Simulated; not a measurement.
## W, first-principles data

W:
```
CELL_PARAMETERS angstrom
     -1.58447     1.58447     1.58447
      1.58447    -1.58447     1.58447
      1.58447     1.58447    -1.58447
ATOMIC_POSITIONS crystal
  W  0.00000 0.00000 0.00000
```

Space group Im-3m (No. 229), bcc (W type); conventional cell a = b = c = 3.169 Å, α = β = γ = 90.00°.

Method: plane-wave PAW r²SCAN. Geometry: relaxed at this level of theory. Other levels are named where they apply.

### Cell and energy

```yaml
volume_per_atom: 15.91 Å³
density: 19.19 g/cm³
```

### Electronic structure

```yaml
electronic_character: metallic (no gap)
Density of states at the Fermi level: 0.36 states/eV per atom (mean over ±0.08 eV)
Gap with spin–orbit coupling: none (metallic)
```

### Mechanics

```yaml
Bulk modulus (Birch–Murnaghan fit): 3190 kbar
Pressure derivative B′: 4.3
Elastic constants (relaxed ions, GPa): C11 = 556, C12 = 203, C44 = 151
mechanical_stability: stable (all eigenvalues of C positive)
hill_bulk_and_shear_moduli: 320 and 161 GPa
Young's modulus: 413 GPa
Poisson's ratio: 0.29
debye_temperature_from_the_elastic_constants: 382 K
```

Measured values beside these (the calculation is for a static lattice, so differences also hold thermal and zero-point effects unless the basis says static lattice):

| quantity | measured | r²SCAN | basis and source |
|---|---|---|---|
| a (Å) | 3.160 | 3.169 | static lattice; 0 K; static lattice: zero-point anharmonic expansion removed; as given in Daniel Mejia-Rodriguez, S. B. Trickey, Physical review. B. (2018), arXiv:1807.09216 |
| B₀ (GPa) | 312 | 319 | static lattice; 0 K; zero-point energy and finite temperature contributions removed; as given in Vázquez-Parga, Fernández-Martínez, Viñes, J. Chem. Theory Comput. (2023), doi:10.1021/acs.jctc.3c00612 |
| C11 (GPa) | 533 | 556 | 0 K or low temperature; 0 K; extrapolated to 0 K; zero-point effects included; as given in Rui Wang, Xiaoxiao Ma, Linfeng Zhang et al., Physical Review Materials (2022), arXiv:2209.12322 |
| C12 (GPa) | 205 | 203 | 0 K or low temperature; 0 K; extrapolated to 0 K; zero-point effects included; as given in Rui Wang, Xiaoxiao Ma, Linfeng Zhang et al., Physical Review Materials (2022), arXiv:2209.12322 |
| C44 (GPa) | 163 | 151 | 0 K or low temperature; 0 K; extrapolated to 0 K; zero-point effects included; as given in Rui Wang, Xiaoxiao Ma, Linfeng Zhang et al., Physical Review Materials (2022), arXiv:2209.12322 |

Symmetry was held in the r²SCAN relaxation. No spin polarisation was allowed. As this level gives no gap, shear constants depend on the k-mesh and smearing (Fermi–Dirac, 0.1 eV here). Scalar-relativistic: spin–orbit coupling is off unless named, which matters more the heavier the elements.

Potentials: the earlier of the program's two PAW sets. The files were generated under PBE; for other functionals the program regenerates the frozen cores, and for LDA and PBEsol the local potential too.
